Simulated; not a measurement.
We consider rock-salt MgSe, described by PBEsol-D3(BJ) (PAW).

Total energies, extrapolated to zero smearing (they compare only within this program, potentials and cutoff):

```csv
system,energy (eV/atom)
"rock-salt MgSe, relaxed",-3669.7286
hcp Mg,-1912.3266
trigonal Se,-5424.5325
```

Question: Work out the formation enthalpy per atom.

Answer: ΔH_f ≈ ΔE = -3669.7286 − [1 × (-1912.3266) + 1 × (-5424.5325)]/2 = -1.299 eV/atom (0 K, no vibrations). The reference value is -1.52 eV/atom (measured, 298 K, no zero-point or thermal correction; as tabulated in Zhang et al. (2018), doi:10.1038/s41524-018-0065-z), a difference of +0.221 eV/atom.

The PAW data were made under PBE.
